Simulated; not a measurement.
# AlBHS (quartet): from a generated start to a stationary point

Where does this start of AlBHS (quartet) end when it is relaxed?

Method: UKS PBE0/def2-TZVP; program: unnamed code, Gaussian basis.

## 1. Where the work starts

4 atoms, charge 0, spin multiplicity 4.

Atoms are counted from 1 here; the program's logs count them from 0.

Bond lengths: B1–Al2 1.942 Å, B1–H4 1.163 Å, Al2–S3 2.110 Å. Angles: Al2–B1–H4 128.9°, B1–Al2–S3 175.3°.

The start was built by rule and, where that kept it together, relaxed with GFN2-xTB. Sticks and bond lists go by distance. 

## 2. Relaxation

The input, in.yaml:

```yaml
crystal:
  periodic: [false, false, false]
  atoms:
    - {symbol: B, position_ang: [-1.304511, -0.242841, -0.002159]}
    - {symbol: Al, position_ang: [0.635374, -0.154493, -0.000982]}
    - {symbol: S, position_ang: [2.743642, -0.230988, -0.000997]}
    - {symbol: H, position_ang: [-2.074505, 0.628322, 0.004138]}
basis:
  gaussian: {orbitals: def2-TZVP}
magnetization: {spin_polarized: true, initial_magnetization: 3}
hamiltonian: {xc: pbe0}
relax: {f_tol: 0.004, max_steps: 80}
```

Command:

```
dft run in.yaml --threads 1 --pin off --events-out ev --progress --plain --max-ram 2176MiB
```

What it wrote, shortened:

```text
Functional definition: PBE0
  name "PBE0"
  cite "Adamo & Barone, J. Chem. Phys. 110, 6158 (1999) doi:10.1063/1.478522"
  cite "Perdew, Burke & Ernzerhof, Phys. Rev. Lett. 77, 3865 (1996) doi:10.1103/PhysRevLett.77.3865"
  parent pbe
[...]
763 factors; their error is unknown
[...]
mean field -18113.78094867 eV, -665.6691719018 hartree, gradient 1.2e-8 eV, S^2 3.763954; 4 other end points of the search recorded, 0 dependent functions left out
[...]
reference -18113.78097815 eV, -665.6691729854 hartree; 19, 16 occupied and 92, 95 virtual orbitals, 763 factors
relax step   1: F+E_penalty+E_count = -18113.78094867 eV  Δ(F+E_penalty+E_count) = +0.000e0 eV  max|allowed force component| = 1.430e0 eV/Å  Δτ_max = 0.0000 Å  (238 SCF iters, accepted)
[...]
relax step   3: F+E_penalty+E_count = -18113.94311902 eV  Δ(F+E_penalty+E_count) = -2.998e-2 eV  max|allowed force component| = 1.028e0 eV/Å  Δτ_max = 0.1945 Å  (101 SCF iters, accepted)
[...]
relax step   5: F+E_penalty+E_count = -18113.99969995 eV  Δ(F+E_penalty+E_count) = -8.646e-3 eV  max|allowed force component| = 1.208e-1 eV/Å  Δτ_max = 0.0233 Å  (56 SCF iters, accepted)
[...]
relax step   7: F+E_penalty+E_count = -18114.00583850 eV  Δ(F+E_penalty+E_count) = -3.802e-4 eV  max|allowed force component| = 1.061e-2 eV/Å  Δτ_max = 0.0155 Å  (54 SCF iters, accepted)
[...]
relax step   8: F+E_penalty+E_count = -18114.00586673 eV  Δ(F+E_penalty+E_count) = -2.824e-5 eV  max|allowed force component| = 7.419e-3 eV/Å  Δτ_max = 0.0039 Å  (50 SCF iters, accepted)
[...]
relax step   9: F+E_penalty+E_count = -18114.00587829 eV  Δ(F+E_penalty+E_count) = -1.156e-5 eV  max|allowed force component| = 2.642e-3 eV/Å  Δτ_max = 0.0040 Å  (54 SCF iters, accepted)
763 factors; their error is unknown
[...]
mean field -18114.00587829 eV, -665.6774379131 hartree, gradient 9.3e-6 eV, S^2 3.763760; 4 other end points of the search recorded, 0 dependent functions left out
[...]
reference -18114.00590785 eV, -665.6774389994 hartree; 19, 16 occupied and 92, 95 virtual orbitals, 763 factors
Total energy: -18114.00590785 eV, -665.6774389994 hartree
Atom 0 at    -1.201607    -0.002446    -0.000338 Å, force    -0.000187     0.002642     0.000020 eV/Å
Atom 1 at     0.724628     0.171724     0.001476 Å, force    -0.000856    -0.000530    -0.000004 eV/Å
Atom 2 at     2.815459    -0.500793    -0.002991 Å, force     0.001760    -0.000513    -0.000003 eV/Å
Atom 3 at    -2.338480     0.331516     0.001853 Å, force    -0.000716    -0.001599    -0.000012 eV/Å
Dipole moment:     0.246156     0.085103     0.000701 e Å
```

Wall time 2.9 min (1 thread of Arm Neoverse V1, shared host); peak memory 0.31 GiB.

Step by step:

```tsv
step	energy from step 1 (eV)	largest force component (eV/Å)
1	0.0000	1.4298
2	-0.1322	0.3172
3	-0.1622	1.0284
4	-0.2101	0.3272
5	-0.2188	0.1208
6	-0.2245	0.0594
7	-0.2249	0.0106
8	-0.2249	0.0074
9	-0.2249	0.0026
```

Bond lengths before and after, largest changes first:

```tsv
bond	before (Å)	after (Å)	change (Å)
Al2–S3	2.110	2.196	+0.087
B1–H4	1.163	1.185	+0.022
B1–Al2	1.942	1.934	-0.008
```

Mulliken charges at the end point, from the report:

```tsv
atom	value (e)
B1	-0.16
Al2	0.22
S3	-0.14
H4	0.08
```

At the end: Bond lengths: B1–Al2 1.934 Å, B1–H4 1.185 Å, Al2–S3 2.196 Å. Angles: Al2–B1–H4 158.5°, B1–Al2–S3 157.0°.

## 3. Summary of results

| quantity | value |
| --- | --- |
| steps | 9 |
| energy gained | 0.225 eV |
| shift from the start (rms) | 0.323 Å |
| total energy | -18114.0059 eV |
| dipole moment | 1.25 D |
| ⟨S²⟩ | 3.764 |

What this shows: The bonds of the start are those of the end. Al2–S3 went from 2.110 to 2.196 Å. No vibrations were run, so this is a stationary point, not a proven minimum, and this spin need not be the ground state's.
